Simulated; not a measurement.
Question: LuBrO in space group P4/nmm (No. 129; Lu on 2c, Br on 2c, O on 2b) is relaxed with the unnamed program at the PBE level (PAW). What lattice parameters of the conventional cell result?

Answer: a = 3.781 Å, c = 9.487 Å.

Question: Give the free coordinates with the occupied sites.

Answer: In one choice of origin and axes:

```json
[
 {"atom": "Lu", "site": "2c", "symmetry": "4mm", "x": "0.0000", "y": "0.5000", "z": "0.3826"},
 {"atom": "Br", "site": "2c", "symmetry": "4mm", "x": "0.5000", "y": "0.0000", "z": "0.2051"},
 {"atom": "O", "site": "2b", "symmetry": "-4m2", "x": "0.5000", "y": "0.5000", "z": "0.5000"}
]
```

Question: Is it a metal or does it have a gap at this level?

Answer: A gap of 4.30 eV, direct.

The measured cell (COD 2214421, doi:10.1107/S1600536807027821; 293 K, pressure taken as ambient) has 19.73 Å³ per atom; the computed volume differs by 14.5 %, which includes thermal expansion and zero-point motion, and at this size may mean another phase or pressure.

A phase with this formula and space group has been measured at room temperature (as given in COD 2214421: Acta Crystallographica Section E 63, i156 (2007)). Symmetry was held in the PBE relaxation; whether a distortion lowers the energy is not shown. The volume lies 15 % above the measured one (room temperature; 293 K; as given in COD 2214421: Acta Crystallographica Section E 63, i156 (2007)). A crystal of weakly bound layers computed without a dispersion correction: the cell and the soft elastic constants depend strongly on that. Spin–orbit coupling is left out wherever it is not named.

Potentials: the later of the program's two PAW sets.
